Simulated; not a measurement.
**BH2+ (triplet): correlated methods under varied settings at angle H2–B1–H3 = 108.3°**

What do other methods and options give for BH2+ (triplet) at this geometry, and how long do they take?

Program: an electronic-structure code, Gaussian basis. Level of theory: the settings change from run to run. These are calculated values, not measurements.

12 further runs of the same task are left out: 2 for a known fault of the program, 7 that didn't finish, 3 set aside as unsound or not needed.

## (1) The system

The geometry derives from a PBE0/def2-TZVP stationary point (not a proven minimum). One angle is set to the value named; bond lengths are kept.

3 atoms, charge 1, spin multiplicity 3.

Atoms are counted from 1 here; the program's logs count them from 0.

Bond lengths: B1–H2 1.291 Å, B1–H3 1.291 Å. Angles: H2–B1–H3 108.3°.

Geometry (Å):

```
B     0.0000    0.0000   -0.1188
H     0.0000    1.0463    0.6372
H     0.0000   -1.0463    0.6372
```

## (2) NEVPT2(2,10)/cc-pVDZ

in.yaml reads:

```yaml
crystal:
  periodic: [false, false, false]
  atoms:
    - {symbol: B, position_ang: [0.000000, 0.000000, -0.118817]}
    - {symbol: H, position_ang: [0.000000, 1.046328, 0.637207]}
    - {symbol: H, position_ang: [0.000000, -1.046328, 0.637207]}
basis:
  gaussian: {orbitals: cc-pVDZ}
total_charge: 1
magnetization: {spin_polarized: false, initial_magnetization: 2}
correlation: {method: sc_nevpt2, electrons: outside_noble_gas, active_space: {window: {electrons: 2, orbitals: 10}, states: [{multiplicity: 3, weights: [1, 1, 1]}], root: 2}}
```

Run with:

```console
> dft run in.yaml --threads 1 --pin off --events-out ev --progress --plain --max-ram 2393MiB
```

The program printed:

```text
Functional definition: HF
  name "HF"
  cite "Fock, Z. Phys. 61, 126 (1930) doi:10.1007/BF01340294"
  parent pbe
  exchange = exact_x
  correlation = 0
420 factors; integrals over basis functions are off by at most 1.6e-7 eV
mean field evaluation 1: about -688.1499 eV, gradient 6.8e0 eV
mean field evaluation 2: about -688.1502 eV, gradient 6.8e0 eV
mean field evaluation 4: about -688.6829 eV, gradient 5.8e-1 eV
mean field evaluation 8: about -688.6907 eV, gradient 6.0e-4 eV
mean field evaluation 16: about -686.9170 eV, gradient 9.0e0 eV
mean field -688.69073376 eV, -25.3089176542 hartree, gradient 2.8e-6 eV, S^2 2.000000; 2 other end points of the search recorded, 0 dependent functions left out
reference -688.69073376 eV, -25.3089176542 hartree; 4, 2 occupied and 20, 22 virtual orbitals, 420 factors
state -688.77125383 eV, -25.3118767123 hartree
state -686.53000453 eV, -25.2295123199 hartree
state -681.21308024 eV, -25.0341189559 hartree
state -688.77125383 eV, -25.3118767123 hartree; corrected -690.10186677 eV, -25.3607758361 hartree
state -686.53000453 eV, -25.2295123199 hartree; corrected -687.94750448 eV, -25.2816044820 hartree
state -681.21308024 eV, -25.0341189559 hartree; corrected -682.78775892 eV, -25.0919873300 hartree
Total energy: -682.78775892 eV, -25.0919873300 hartree
```

It took 1 s on 1 thread of Arm Neoverse V2, shared host.


## (3) HF/6-31++G**

in.yaml reads:

```yaml
crystal:
  periodic: [false, false, false]
  atoms:
    - {symbol: B, position_ang: [0.000000, 0.000000, -0.118817]}
    - {symbol: H, position_ang: [0.000000, 1.046328, 0.637207]}
    - {symbol: H, position_ang: [0.000000, -1.046328, 0.637207]}
basis:
  gaussian: {orbitals: "6-31++G**"}
total_charge: 1
magnetization: {spin_polarized: false, initial_magnetization: 2}
hamiltonian: {xc: hf}
scf: {lower_state_search: off}
output: {forces: true, orbitals: {seedname: orbitals}}
```

Launched as before.

The program printed, cut to the lines that bear on the results:

```text
Functional definition: HF
  name "HF"
  cite "Fock, Z. Phys. 61, 126 (1930) doi:10.1007/BF01340294"
  parent pbe
[...]
277 factors; integrals over basis functions are off by at most 1.1e-3 eV
[...]
mean field -688.64332992 eV, -25.3071755955 hartree, gradient 3.0e-6 eV, S^2 2.000000; 0 other end points of the search recorded, 0 dependent functions left out
[...]
reference -688.64332992 eV, -25.3071755955 hartree; 4, 2 occupied and 27, 29 virtual orbitals, 277 factors
Total energy: -688.64332992 eV, -25.3071755955 hartree
Atom 0 at     0.000000     0.000000    -0.118817 Å, force    -0.000000     0.000000    -1.983346 eV/Å
Atom 1 at     0.000000     1.046328     0.637207 Å, force     0.000000    -0.603611     0.991673 eV/Å
Atom 2 at     0.000000    -1.046328     0.637207 Å, force     0.000000     0.603611     0.991673 eV/Å
Dipole moment:    -0.000000     0.000000     0.208136 e Å
Checks for a lower state left out: stability, starts, cluster_reference, orbital_swaps, neighbouring_geometries, increment
```

Wall time 0.09 s (1 thread of Arm Neoverse V2, shared host).

## (4) NEVPT4(SD)(2,8)/6-31G

in.yaml reads:

```yaml
crystal:
  periodic: [false, false, false]
  atoms:
    - {symbol: B, position_ang: [0.000000, 0.000000, -0.118817]}
    - {symbol: H, position_ang: [0.000000, 1.046328, 0.637207]}
    - {symbol: H, position_ang: [0.000000, -1.046328, 0.637207]}
basis:
  gaussian: {orbitals: 6-31G, point_charges: [{charge: -1.00, position_ang: [4.944, 0.499, -0.184]}]}
total_charge: 1
magnetization: {spin_polarized: false, initial_magnetization: 2}
correlation: {method: fic_nevpt4_sd, electrons: outside_noble_gas, active_space: {window: {electrons: 2, orbitals: 8}}}
```

Launched as before.

The program printed:

```text
Functional definition: HF
  name "HF"
  cite "Fock, Z. Phys. 61, 126 (1930) doi:10.1007/BF01340294"
  parent pbe
  exchange = exact_x
  correlation = 0
190 factors; integrals over basis functions are off by at most 3.1e-4 eV
mean field evaluation 1: about -690.6559 eV, gradient 6.6e0 eV
mean field evaluation 2: about -690.6558 eV, gradient 6.6e0 eV
mean field evaluation 4: about -691.1614 eV, gradient 6.0e-1 eV
mean field evaluation 8: about -691.1686 eV, gradient 8.7e-4 eV
mean field evaluation 16: about -690.8037 eV, gradient 3.1e0 eV
mean field -691.16861771 eV, -25.3999782101 hartree, gradient 1.4e-6 eV, S^2 2.000000; 2 other end points of the search recorded, 0 dependent functions left out
reference -691.16861771 eV, -25.3999782101 hartree; 4, 2 occupied and 9, 11 virtual orbitals, 190 factors
state -691.21751729 eV, -25.4017752362 hartree
state -691.21751729 eV, -25.4017752362 hartree; corrected -692.45510697 eV, -25.4472558181 hartree
WARN: 2 active orbitals are nearly empty or full. The corrections depend on them more than the energy does, and are more stable in an active space without them
Total energy: -692.45510697 eV, -25.4472558181 hartree
```

It took 1 s on 1 thread of Arm Neoverse V2, shared host.

From the report: 64 determinants; active occupations 1.00, 1.00, 0.00, 0.00, 0.00, 0.00, 0.00, 0.00. The report marks this result as in doubt.

## (5) MP2 on UHF/def2-SVPD

in.yaml reads:

```yaml
crystal:
  periodic: [false, false, false]
  atoms:
    - {symbol: B, position_ang: [0.000000, 0.000000, -0.118817]}
    - {symbol: H, position_ang: [0.000000, 1.046328, 0.637207]}
    - {symbol: H, position_ang: [0.000000, -1.046328, 0.637207]}
basis:
  gaussian: {orbitals: def2-SVPD}
total_charge: 1
magnetization: {spin_polarized: true, initial_magnetization: 2}
correlation: {method: mp2, electrons: all}
accuracy: high
```

The command is unchanged.

The program printed:

```text
Functional definition: HF
  name "HF"
  cite "Fock, Z. Phys. 61, 126 (1930) doi:10.1007/BF01340294"
  parent pbe
  exchange = exact_x
  correlation = 0
699 factors; integrals over basis functions are off by at most 2.4e-9 eV
mean field evaluation 1: about -687.5916 eV, gradient 7.0e0 eV
mean field evaluation 2: about -687.5932 eV, gradient 7.0e0 eV
mean field evaluation 4: about -688.2536 eV, gradient 6.2e-1 eV
mean field evaluation 8: about -688.2614 eV, gradient 6.6e-4 eV
mean field -688.26138232 eV, -25.2931392799 hartree, gradient 1.7e-8 eV, S^2 2.022738; 0 other end points of the search recorded, 0 dependent functions left out
reference -688.26138232 eV, -25.2931392799 hartree; 4, 2 occupied and 32, 34 virtual orbitals, 699 factors
second order -1.24830799 eV of doubles, -0.00000000 eV of singles
Total energy: -689.50969031 eV, -25.3390137524 hartree
```

Wall time 0.18 s (1 thread of Arm Neoverse V2, shared host).

From the report: ⟨S²⟩ of the determinant 2.023 (pure triplet: 2.00).

## (6) NEVPT2(4,4)/cc-pVDZ

in.yaml reads:

```yaml
crystal:
  periodic: [false, false, false]
  atoms:
    - {symbol: B, position_ang: [0.000000, 0.000000, -0.118817]}
    - {symbol: H, position_ang: [0.000000, 1.046328, 0.637207]}
    - {symbol: H, position_ang: [0.000000, -1.046328, 0.637207]}
basis:
  gaussian: {orbitals: cc-pVDZ}
total_charge: 1
magnetization: {spin_polarized: false, initial_magnetization: 2}
correlation: {method: sc_nevpt2, electrons: valence, active_space: {window: {electrons: 4, orbitals: 4}, states: [{multiplicity: 3, weights: [0.5, 1]}], root: 0}}
scf: {lower_state_search: full}
```

The command is unchanged.

The program printed, cut to the lines that bear on the results:

```text
Functional definition: HF
  name "HF"
  cite "Fock, Z. Phys. 61, 126 (1930) doi:10.1007/BF01340294"
  parent pbe
[...]
420 factors; integrals over basis functions are off by at most 1.6e-7 eV
[...]
mean field -688.69073376 eV, -25.3089176542 hartree, gradient 2.8e-6 eV, S^2 2.000000; 6 other end points of the search recorded, 0 dependent functions left out
reference -688.69073376 eV, -25.3089176542 hartree; 4, 2 occupied and 20, 22 virtual orbitals, 420 factors
state -688.76840225 eV, -25.3117719186 hartree
state -686.86896543 eV, -25.2419689029 hartree
state -688.76840225 eV, -25.3117719186 hartree; corrected -690.11338183 eV, -25.3611990067 hartree
state -686.86896543 eV, -25.2419689029 hartree; corrected -688.10513250 eV, -25.2873972051 hartree
Total energy: -690.11338183 eV, -25.3611990067 hartree
```

It took 0.15 s on 1 thread of Arm Neoverse V2, shared host.

From the report: 8 determinants; active occupations (of the averaged states) 1.96, 1.00, 0.67, 0.36.

## (7) CASSCF(2,5)/def2-mTZVP

in.yaml reads:

```yaml
crystal:
  periodic: [false, false, false]
  atoms:
    - {symbol: B, position_ang: [0.000000, 0.000000, -0.118817]}
    - {symbol: H, position_ang: [0.000000, 1.046328, 0.637207]}
    - {symbol: H, position_ang: [0.000000, -1.046328, 0.637207]}
basis:
  gaussian: {orbitals: def2-mTZVP}
total_charge: 1
magnetization: {spin_polarized: false, initial_magnetization: 2}
correlation: {active_space: {window: {electrons: 2, orbitals: 5}}}
```

Same command.

The program printed:

```text
Functional definition: HF
  name "HF"
  cite "Fock, Z. Phys. 61, 126 (1930) doi:10.1007/BF01340294"
  parent pbe
  exchange = exact_x
  correlation = 0
247 factors; integrals over basis functions are off by at most 8.9e-4 eV
mean field evaluation 1: about -688.0781 eV, gradient 7.1e0 eV
mean field evaluation 2: about -688.0784 eV, gradient 7.1e0 eV
mean field evaluation 4: about -688.6469 eV, gradient 6.1e-1 eV
mean field evaluation 8: about -688.6545 eV, gradient 9.0e-4 eV
mean field evaluation 16: about -686.8831 eV, gradient 9.1e0 eV
mean field -688.65449507 eV, -25.3075859069 hartree, gradient 2.2e-6 eV, S^2 2.000000; 2 other end points of the search recorded, 0 dependent functions left out
reference -688.65449507 eV, -25.3075859069 hartree; 4, 2 occupied and 21, 23 virtual orbitals, 247 factors
state -688.71772313 eV, -25.3099094955 hartree
Total energy: -688.71772313 eV, -25.3099094955 hartree
```

Run time: 0.21 s. Hardware: 1 thread of Arm Neoverse V2, shared host.

From the report: 25 determinants; active occupations 1.00, 1.00, 0.00, 0.00, 0.00.

[end of part 1 of 2]
